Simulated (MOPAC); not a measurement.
MOPAC input (PM6):

```
PM6 FORCE THERMO(298,298) PRECISE LET UHF MS=0.5 GEO-OK AUX(PRECISION=9) THREADS=1
C2H5S

C     0.07563129 1    1.34278759 1   -0.54803511 1
S    -0.20044296 1    0.12460649 1    0.53112581 1
C     0.24664127 1   -1.39156837 1   -0.35201562 1
H     0.44005299 1    1.22720029 1   -1.54802771 1
H    -0.11707113 1    2.35984313 1   -0.25484243 1
H     0.08293812 1   -2.23860297 1    0.32590209 1
H    -0.37121534 1   -1.54207078 1   -1.24311846 1
H     1.29901591 1   -1.39312865 1   -0.65359757 1
```

Output:

```
 *******************************************************************************
 **                                                                           **
 **                              MOPAC v23.2.5                                **
 **                                                                           **
 *******************************************************************************
 ** MOPAC's Digital Object Identifier: https://doi.org/10.5281/zenodo.6511958 **
 **                                                                           **
 ** Please cite the open-source release paper for use of this MOPAC version:  **
 ** J. E. Moussa and J. J. P. Stewart (2026)                                  **
 ** MOPAC: An open-source semiempirical molecular orbital program             **
 ** J. Open Source Softw., 11(119), 8025, https://doi.org/10.21105/joss.08025 **
 *******************************************************************************

                              PM6 CALCULATION RESULTS

 *******************************************************************************
 *  PM6        - The PM6 Hamiltonian to be used
 *  GEO-OK     - OVERRIDE INTERATOMIC DISTANCE AND OTHER SAFETY CHECKS
 *  UHF        - UNRESTRICTED HARTREE-FOCK CALCULATION
 *  MS=        - IN MECI, MAGNETIC COMPONENT OF SPIN =  0.5
 *  LET        - OVERRIDE SOME SAFETY CHECKS
 *  PRECISE    - TIGHTER CRITERIA TO BE USED
 *  FORCE      - FORCE CALCULATION SPECIFIED
 *  AUX        - OUTPUT AUXILIARY INFORMATION
 *  THERMO     - THERMODYNAMIC QUANTITIES TO BE CALCULATED
 *******************************************************************************
PM6 FORCE THERMO(298,298) PRECISE LET UHF MS=0.5 GEO-OK AUX(PRECISION=9) THREADS=1
 C2H5S

   ATOM   CHEMICAL          X               Y               Z
  NUMBER   SYMBOL      (ANGSTROMS)     (ANGSTROMS)     (ANGSTROMS)

     1       C          0.07563129  *   1.34278759  *  -0.54803511  *
     2       S         -0.20044296  *   0.12460649  *   0.53112581  *
     3       C          0.24664127  *  -1.39156837  *  -0.35201562  *
     4       H          0.44005299  *   1.22720029  *  -1.54802771  *
     5       H         -0.11707113  *   2.35984313  *  -0.25484243  *
     6       H          0.08293812  *  -2.23860297  *   0.32590209  *
     7       H         -0.37121534  *  -1.54207078  *  -1.24311846  *
     8       H          1.29901591  *  -1.39312865  *  -0.65359757  *

          CARTESIAN COORDINATES

    NO.       ATOM           X           Y           Z

     1         C          0.0756      1.3428     -0.5480
     2         S         -0.2004      0.1246      0.5311
     3         C          0.2466     -1.3916     -0.3520
     4         H          0.4401      1.2272     -1.5480
     5         H         -0.1171      2.3598     -0.2548
     6         H          0.0829     -2.2386      0.3259
     7         H         -0.3712     -1.5421     -1.2431
     8         H          1.2990     -1.3931     -0.6536

 General Reference for PM6:
 "Optimization of Parameters for Semiempirical Methods V: Modification of NDDO Approximations
 and Application to 70 Elements", J. J. P. Stewart, J. Mol. Mod., 13, 1173-1213 (2007)
 URL: https://link.springer.com/article/10.1007/s00894-007-0233-4

           Empirical Formula: C2 H5 S  =     8 atoms
[...]
 EFFECTIVE MASS      1.7973
 FORCE CONSTANT      0.3720

 VIBRATION         14    9A'         ATOM PAIR     ENERGY CONTRIBUTION    RADIAL
 FREQUENCY          2685.04         C 3 -- H 6         +64.8% ( 83.0%)     99.5%
 TRANSITION DIPOLE   0.7339         C 3 -- H 8         +17.1% ( 42.6%)     85.6%
 TRAVEL (Ang.)       0.2240         C 3 -- H 7         +17.1% ( 42.6%)     85.3%
 REDUCED MASS        0.5005         S 2 -- C 3          +0.9% (  9.9%)      0.3%
 EFFECTIVE MASS      1.4743
 FORCE CONSTANT      2.1259

 VIBRATION         15    6A"         ATOM PAIR     ENERGY CONTRIBUTION    RADIAL
 FREQUENCY          2685.41         C 3 -- H 7         +49.2% ( 72.3%)     97.7%
 TRANSITION DIPOLE   0.7504         C 3 -- H 8         +49.1% ( 72.3%)     97.6%
 TRAVEL (Ang.)       0.2230         S 2 -- C 3          +0.9% (  9.7%)      0.0%
 REDUCED MASS        0.5049         C 3 -- H 6          +0.8% (  9.3%)      0.0%
 EFFECTIVE MASS      1.4747
 FORCE CONSTANT      2.1453

 VIBRATION         16   10A'         ATOM PAIR     ENERGY CONTRIBUTION    RADIAL
 FREQUENCY          2729.01         C 1 -- H 5         +55.1% ( 76.5%)     98.6%
 TRANSITION DIPOLE   0.8436         C 1 -- H 4         +43.9% ( 68.2%)     97.6%
 TRAVEL (Ang.)       0.2174         C 1 -- S 2          +1.0% ( 10.3%)      0.1%
 REDUCED MASS        0.5228
 EFFECTIVE MASS      1.5282
 FORCE CONSTANT      2.2938

 VIBRATION         17   11A'         ATOM PAIR     ENERGY CONTRIBUTION    RADIAL
 FREQUENCY          2773.86         C 3 -- H 6         +29.9% ( 52.7%)     96.2%
 TRANSITION DIPOLE   0.8354         C 3 -- H 7         +29.1% ( 51.9%)     96.2%
 TRAVEL (Ang.)       0.3037         C 3 -- H 8         +29.1% ( 51.9%)     96.2%
 REDUCED MASS        0.2636         C 1 -- H 4          +6.3% ( 24.2%)     97.5%
 EFFECTIVE MASS      1.1255
 FORCE CONSTANT      1.1951

 VIBRATION         18   12A'         ATOM PAIR     ENERGY CONTRIBUTION    RADIAL
 FREQUENCY          2785.00         C 1 -- H 4         +50.2% ( 69.2%)     97.3%
 TRANSITION DIPOLE   0.7206         C 1 -- H 5         +38.6% ( 60.8%)     95.2%
 TRAVEL (Ang.)       0.2492         C 3 -- H 7          +3.7% ( 18.9%)     95.8%
 REDUCED MASS        0.3899         C 3 -- H 8          +3.7% ( 18.9%)     95.8%
 EFFECTIVE MASS      1.2062
 FORCE CONSTANT      1.7816

      SYMMETRY NUMBER FOR POINT-GROUP Cs  =  1

          SYSTEM IS A GROUND STATE

 C2H5S

          MOLECULE IS NOT LINEAR

          THERE ARE 18 GENUINE VIBRATIONS IN THIS SYSTEM
          THIS THERMODYNAMICS CALCULATION IS LIMITED TO
          MOLECULES WHICH HAVE NO INTERNAL ROTATIONS

                    CALCULATED THERMODYNAMIC PROPERTIES
                                          *
   TEMP. (K)   PARTITION FUNCTION   H.O.F.    ENTHALPY  HEAT CAPACITY ENTROPY
                                   KCAL/MOL   CAL/MOLE    CAL/K/MOL  CAL/K/MOL

 298.00  VIB.     0.6338D+01                  1333.1930     9.5341     8.1434
         ROT.     0.2625D+05                   888.2803     2.9808    23.2011
         INT.     0.1664D+06                  2221.4733    12.5149    31.3445
         TRA.     0.4620D+27                  1480.4672     4.9680    38.2483
         TOT.                       21.490    3701.9405    17.4829    69.5928

   *: NOTE: HEATS OF FORMATION ARE RELATIVE TO THE
            ELEMENTS IN THEIR STANDARD STATE AT 298K
              (=  Standard Enthalpy of Formation).

            Hvib:  Zero-point energy is not included.
                   frequencies of less than zero cm-1 are not included.
            Hrot = (3/2)RT
            Htra = (3/2)RT + pV = (5/2)RT

            Heat capacity is Cp, not Cv

          For more information, see: HTTP://OpenMOPAC.net/Manual/thermochemistry.html

           FORCE CONSTANT IN CARTESIAN COORDINATES (Millidynes/A)

    ATOM   CHEMICAL       X               Y               Z
   NUMBER   SYMBOL  FORCE CONSTANT  FORCE CONSTANT  FORCE CONSTANT

      1       C        5.462772        6.127838        1.223722
      2       S        4.301181        4.065137        0.361415
      3       C        5.980928        4.971697        5.751924
      4       H        1.955535        2.921137        0.186147
      5       H        1.579520        3.262856        0.191034
      6       H        4.090549        0.642711        0.506012
      7       H        0.934400        1.454539        2.867367
      8       H        0.934553        1.454928        2.866825

 **********************
 *                    *
 * JOB ENDED NORMALLY *
 *                    *
 **********************

 == MOPAC DONE ==
```
